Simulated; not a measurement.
# BH+ (doublet): correlated methods under varied settings, part 2 of 2

Gaussian basis; the settings change from run to run.

## Step 6: MRCISD+Q(1,3)/6-31G*

Contents of in.yaml:

```yaml
crystal:
  periodic: [false, false, false]
  atoms:
    - {symbol: B, position_ang: [0.000000, 0.000000, 0.000000]}
    - {symbol: H, position_ang: [0.000000, 0.000000, 1.241044]}
basis:
  gaussian: {orbitals: "6-31G*", fitting: {mean_field: def2-universal-jkfit}}
total_charge: 1
magnetization: {spin_polarized: false, initial_magnetization: 1}
hamiltonian: {pseudopotentials: {relativity: none}}
correlation: {method: fic_mrcisd_q, electrons: outside_noble_gas, active_space: {window: {electrons: 1, orbitals: 3}, states: [{multiplicity: 2, weights: [0.5, 1, 1]}]}}
scf: {lower_state_search: full}
```

Launch:

```sh
$ dft run in.yaml --threads 1 --pin off --events-out ev --progress --plain --max-ram 2393MiB
```

The log of the run:

```text
Functional definition: HF
  name "HF"
  cite "Fock, Z. Phys. 61, 126 (1930) doi:10.1007/BF01340294"
  parent pbe
  exchange = exact_x
  correlation = 0
93 factors; integrals over basis functions are off by at most 7.7e-2 eV
mean field evaluation 1: about -674.5117 eV, gradient 5.7e0 eV
mean field evaluation 2: about -675.0139 eV, gradient 2.5e0 eV
mean field evaluation 4: about -675.1760 eV, gradient 1.3e-1 eV
mean field evaluation 8: about -659.5682 eV, gradient 2.2e1 eV
mean field evaluation 16: about -675.1761 eV, gradient 1.9e-6 eV
mean field evaluation 32: about -675.1761 eV, gradient 8.1e-7 eV
mean field -675.17609860 eV, -24.8122639728 hartree, gradient 8.1e-7 eV, S^2 0.750000; 3 other end points of the search recorded, 0 dependent functions left out
reference -675.17609860 eV, -24.8122639728 hartree; 3, 2 occupied and 14, 15 virtual orbitals, 93 factors
state -675.07057952 eV, -24.8083862179 hartree
state -671.45702078 eV, -24.6755903836 hartree
state -671.45702078 eV, -24.6755903836 hartree
contracted CI cycle   1: correlation 0.00000000 eV, 0.0000000000 hartree, residual 7.77e0 eV
contracted CI cycle   2: correlation -1.17995621 eV, -0.0433625910 hartree, residual 1.84e0 eV
contracted CI cycle   3: correlation -1.25791147 eV, -0.0462273940 hartree, residual 6.21e-1 eV
contracted CI cycle   4: correlation -1.26683826 eV, -0.0465554473 hartree, residual 1.72e-1 eV
contracted CI cycle   5: correlation -1.26761746 eV, -0.0465840823 hartree, residual 5.51e-2 eV
contracted CI cycle   6: correlation -1.26771691 eV, -0.0465877373 hartree, residual 2.25e-2 eV
contracted CI cycle   7: correlation -1.26773028 eV, -0.0465882286 hartree, residual 5.68e-3 eV
contracted CI cycle   8: correlation -1.26773096 eV, -0.0465882534 hartree, residual 9.07e-4 eV
contracted CI cycle   9: correlation -1.26773097 eV, -0.0465882539 hartree, residual 1.53e-4 eV
state -675.07057952 eV, -24.8083862179 hartree; corrected -676.38651296 eV, -24.8567458800 hartree
contracted CI cycle   1: correlation 0.00000000 eV, 0.0000000000 hartree, residual 8.07e0 eV
contracted CI cycle   2: correlation -1.38298762 eV, -0.0508238576 hartree, residual 2.14e0 eV
contracted CI cycle   3: correlation -1.53302442 eV, -0.0563376085 hartree, residual 8.84e-1 eV
contracted CI cycle   4: correlation -1.55396836 eV, -0.0571072837 hartree, residual 2.53e-1 eV
contracted CI cycle   5: correlation -1.55608512 eV, -0.0571850736 hartree, residual 9.05e-2 eV
contracted CI cycle   6: correlation -1.55634209 eV, -0.0571945168 hartree, residual 2.73e-2 eV
contracted CI cycle   7: correlation -1.55636102 eV, -0.0571952125 hartree, residual 7.91e-3 eV
contracted CI cycle   8: correlation -1.55636262 eV, -0.0571952715 hartree, residual 2.45e-3 eV
contracted CI cycle   9: correlation -1.55636278 eV, -0.0571952771 hartree, residual 6.76e-4 eV
contracted CI cycle  10: correlation -1.55636279 eV, -0.0571952775 hartree, residual 1.56e-4 eV
contracted CI cycle   1: correlation 0.00000000 eV, 0.0000000000 hartree, residual 8.07e0 eV
contracted CI cycle   2: correlation -1.38298762 eV, -0.0508238576 hartree, residual 2.14e0 eV
contracted CI cycle   3: correlation -1.53302442 eV, -0.0563376085 hartree, residual 8.84e-1 eV
contracted CI cycle   4: correlation -1.55396836 eV, -0.0571072837 hartree, residual 2.53e-1 eV
contracted CI cycle   5: correlation -1.55608512 eV, -0.0571850736 hartree, residual 9.05e-2 eV
contracted CI cycle   6: correlation -1.55634209 eV, -0.0571945168 hartree, residual 2.73e-2 eV
contracted CI cycle   7: correlation -1.55636102 eV, -0.0571952125 hartree, residual 7.91e-3 eV
contracted CI cycle   8: correlation -1.55636262 eV, -0.0571952715 hartree, residual 2.45e-3 eV
contracted CI cycle   9: correlation -1.55636278 eV, -0.0571952771 hartree, residual 6.76e-4 eV
contracted CI cycle  10: correlation -1.55636279 eV, -0.0571952775 hartree, residual 1.56e-4 eV
state -671.45702078 eV, -24.6755903836 hartree; corrected -673.12423106 eV, -24.7368592316 hartree
state -671.45702078 eV, -24.6755903836 hartree; corrected -673.12423106 eV, -24.7368592316 hartree
Total energy: -673.77668744 eV, -24.7608365612 hartree
```

Wall time 0.33 s (1 thread of Arm Neoverse V1, shared host).

From the report: 1 determinant; active occupations (of the averaged states) 0.40, 0.40, 0.20.

## Step 7: HF/pcseg-2

Contents of in.yaml:

```yaml
crystal:
  periodic: [false, false, false]
  atoms:
    - {symbol: B, position_ang: [0.000000, 0.000000, 0.000000]}
    - {symbol: H, position_ang: [0.000000, 0.000000, 1.241044]}
basis:
  gaussian: {orbitals: pcseg-2}
total_charge: 1
magnetization: {spin_polarized: false, initial_magnetization: 1}
hamiltonian: {xc: hf}
accuracy: high
output: {orbitals: {seedname: orbitals}}
```

The command is unchanged.

The log of the run:

```text
Functional definition: HF
  name "HF"
  cite "Fock, Z. Phys. 61, 126 (1930) doi:10.1007/BF01340294"
  parent pbe
  exchange = exact_x
  correlation = 0
585 factors; integrals over basis functions are off by at most 3.0e-9 eV
mean field evaluation 1: about -674.6110 eV, gradient 5.7e0 eV
mean field evaluation 2: about -674.6105 eV, gradient 5.7e0 eV
mean field evaluation 4: about -675.2871 eV, gradient 9.0e-1 eV
mean field evaluation 8: about -675.3020 eV, gradient 4.4e-4 eV
mean field -675.30195757 eV, -24.8168892044 hartree, gradient 1.2e-8 eV, S^2 0.750000; 0 other end points of the search recorded, 0 dependent functions left out
reference -675.30195757 eV, -24.8168892044 hartree; 3, 2 occupied and 41, 42 virtual orbitals, 585 factors
Total energy: -675.30195757 eV, -24.8168892044 hartree
```

It took 0.27 s on 1 thread of Arm Neoverse V1, shared host.

## Step 8: BCCD(T)/def2-SVP

Contents of in.yaml:

```yaml
crystal:
  periodic: [false, false, false]
  atoms:
    - {symbol: B, position_ang: [0.000000, 0.000000, 0.000000]}
    - {symbol: H, position_ang: [0.000000, 0.000000, 1.241044]}
basis:
  gaussian: {orbitals: def2-SVP, fitting: {mean_field: def2-universal-jkfit}}
total_charge: 1
magnetization: {spin_polarized: true, initial_magnetization: 1}
hamiltonian: {xc: {name: PBE0}}
correlation: {method: bccd_t, electrons: outside_noble_gas}
```

Same command.

The log of the run:

```text
Functional definition: PBE0
  name "PBE0"
  cite "Adamo & Barone, J. Chem. Phys. 110, 6158 (1999) doi:10.1063/1.478522"
  cite "Perdew, Burke & Ernzerhof, Phys. Rev. Lett. 77, 3865 (1996) doi:10.1103/PhysRevLett.77.3865"
  parent pbe
  parameter a = 0.25
  parameter kappa = 0.804
  parameter beta = 0.06672455060314922
  exchange = (1 - a)*pbe_x(kappa = kappa, mu = beta*pi^2/3) + a*exact_x
  correlation = pbe_c(beta = beta)
93 factors; integrals over basis functions are off by at most 3.3e-1 eV
mean field evaluation 1: about -676.3909 eV, gradient 5.7e0 eV
mean field evaluation 2: about -676.3913 eV, gradient 5.7e0 eV
mean field evaluation 4: about -676.7050 eV, gradient 2.7e-1 eV
mean field evaluation 8: about -676.7060 eV, gradient 2.5e-3 eV
mean field -676.70603083 eV, -24.8684879452 hartree, gradient 1.5e-6 eV, S^2 0.752250; 0 other end points of the search recorded, 0 dependent functions left out
1 core orbitals not correlated: weight in the atoms' cores, before any rotation towards them, 1.000 or more for the frozen orbitals, at most 0.000 for the correlated occupied ones
reference -674.51875781 eV, -24.7881071444 hartree; 2, 1 occupied and 16, 17 virtual orbitals, 93 factors
second order -0.89427228 eV of doubles, -0.03217779 eV of singles
cycle   1  -1.15088884 eV  change   -2.2e-1 eV  update   3.8e-2
cycle   2  -1.26270043 eV  change   -1.1e-1 eV  update   1.7e-2
cycle   3  -1.27624877 eV  change   -1.4e-2 eV  update   6.9e-3
cycle   4  -1.28054356 eV  change   -4.3e-3 eV  update   2.6e-3
cycle   5  -1.28051916 eV  change    2.4e-5 eV  update   8.1e-4
cycle   6  -1.28111012 eV  change   -5.9e-4 eV  update   1.7e-4
cycle   7  -1.28095023 eV  change    1.6e-4 eV  update   3.3e-5
cycle   8  -1.28099309 eV  change   -4.3e-5 eV  update   8.8e-6
cycle   9  -1.28098476 eV  change    8.3e-6 eV  update   3.2e-6
cycle  10  -1.28098572 eV  change   -9.5e-7 eV  update   7.3e-7
perturbative correction -0.01528523 eV, -0.0005617217 hartree
Total energy: -675.81502876 eV, -24.8357442229 hartree
```

Wall time 0.42 s (1 thread of Arm Neoverse V1, shared host).

From the report: ⟨S²⟩ of the determinant 0.752 (pure doublet: 0.75); correlation -1.2963 eV; largest double amplitude 0.07.

## Step 9: CISDTQ/def2-mTZVP

Contents of in.yaml:

```yaml
crystal:
  periodic: [false, false, false]
  atoms:
    - {symbol: B, position_ang: [0.000000, 0.000000, 0.000000]}
    - {symbol: H, position_ang: [0.000000, 0.000000, 1.241044]}
basis:
  gaussian: {orbitals: def2-mTZVP}
total_charge: 1
magnetization: {spin_polarized: false, initial_magnetization: 1}
correlation: {active_space: {ras: {orbitals: [1, 1, 19], electrons: 3, max_holes: 4, max_particles: 4}, fixed_orbitals: true}}
```

The command is unchanged.

The log of the run:

```text
Functional definition: HF
  name "HF"
  cite "Fock, Z. Phys. 61, 126 (1930) doi:10.1007/BF01340294"
  parent pbe
  exchange = exact_x
  correlation = 0
210 factors; integrals over basis functions are off by at most 1.1e-3 eV
mean field evaluation 1: about -674.5814 eV, gradient 5.6e0 eV
mean field evaluation 2: about -674.5796 eV, gradient 5.6e0 eV
mean field evaluation 4: about -675.2561 eV, gradient 8.3e-1 eV
mean field evaluation 8: about -675.2690 eV, gradient 9.9e-5 eV
mean field -675.26896801 eV, -24.8156768608 hartree, gradient 2.0e-6 eV, S^2 0.750000; 0 other end points of the search recorded, 0 dependent functions left out
reference -675.26896801 eV, -24.8156768608 hartree; 3, 2 occupied and 19, 20 virtual orbitals, 210 factors
state -676.46190504 eV, -24.8595164877 hartree
Total energy: -676.46190504 eV, -24.8595164877 hartree
```

Run time: 0.6 s. Hardware: 1 thread of Arm Neoverse V1, shared host.

From the report: 1,380 determinants.

## Step 10: CASCI(3,5)/6-31++G**

Contents of in.yaml:

```yaml
crystal:
  periodic: [false, false, false]
  atoms:
    - {symbol: B, position_ang: [0.000000, 0.000000, 0.000000]}
    - {symbol: H, position_ang: [0.000000, 0.000000, 1.241044]}
basis:
  gaussian: {orbitals: "6-31++G**", point_charges: [{charge: -1.00, position_ang: [4.733, 0.156, 0.652]}]}
total_charge: 1
magnetization: {spin_polarized: false, initial_magnetization: 1}
correlation: {active_space: {window: {electrons: 3, orbitals: 5}, fixed_orbitals: true}}
accuracy: high
scf: {lower_state_search: light}
```

The command is unchanged.

The log of the run:

```text
Functional definition: HF
  name "HF"
  cite "Fock, Z. Phys. 61, 126 (1930) doi:10.1007/BF01340294"
  parent pbe
  exchange = exact_x
  correlation = 0
416 factors; integrals over basis functions are off by at most 2.6e-9 eV
mean field evaluation 1: about -677.5844 eV, gradient 5.4e0 eV
mean field evaluation 2: about -677.5843 eV, gradient 5.4e0 eV
mean field evaluation 4: about -678.2481 eV, gradient 8.1e-1 eV
mean field evaluation 8: about -678.2594 eV, gradient 5.0e-4 eV
mean field -678.25943333 eV, -24.9255744342 hartree, gradient 2.8e-8 eV, S^2 0.750000; 0 other end points of the search recorded, 0 dependent functions left out
reference -678.25943333 eV, -24.9255744342 hartree; 3, 2 occupied and 22, 23 virtual orbitals, 416 factors
state -678.48495369 eV, -24.9338621547 hartree
Total energy: -678.48495369 eV, -24.9338621547 hartree
```

Wall time 0.48 s (1 thread of Arm Neoverse V1, shared host).

From the report: 50 determinants; active occupations 1.98, 0.99, 0.01, 0.01, 0.00.

## Step 11: The runs in one table

| level | correlated | functions | energy (eV) | time |
| --- | --- | --- | --- | --- |
| CCSDT(Q) on ROHF/def2-SVP | outside noble gas | 19 | -675.8308 | 1.1 s |
| BCCD(T) on UHF/def2-SVP | outside noble gas | 19 | -675.8234 | 0.48 s |
| FCI states/6-31G (several states) | outside noble gas | 11 | -672.5075 | 0.09 s |
| CCSD(T) on UHF/x2c-TZVPPall | all | 45 | -677.4529 | 0.6 s |
| MRCISD+Q(1,3)/6-31G* (mean of several states) | outside noble gas | 17 | -673.7767 | 0.33 s |
| HF/pcseg-2 |  | 44 | -675.3020 | 0.27 s |
| BCCD(T)/def2-SVP (on PBE0 orbitals) | outside noble gas | 19 | -675.8150 | 0.42 s |
| CISDTQ/def2-mTZVP | outside noble gas | 22 | -676.4619 | 0.6 s |
| CASCI(3,5)/6-31++G** (beside a point charge) |  | 25 | -678.4850 | 0.48 s |

## Step 12: Summary of results

The summary covers parts 1 to 2.

| quantity | value |
| --- | --- |
| runs | 9 |
| quickest | FCI states/6-31G (several states), 0.09 s |
| slowest | CCSDT(Q) on ROHF/def2-SVP, 1.1 s |

**Reading.** Total energies in different bases, with other cores or another treatment of relativity can't be set against each other. CCSDT(Q) on ROHF/def2-SVP took 12 times as long as FCI states/6-31G (several states); the jobs differ in more than the method.
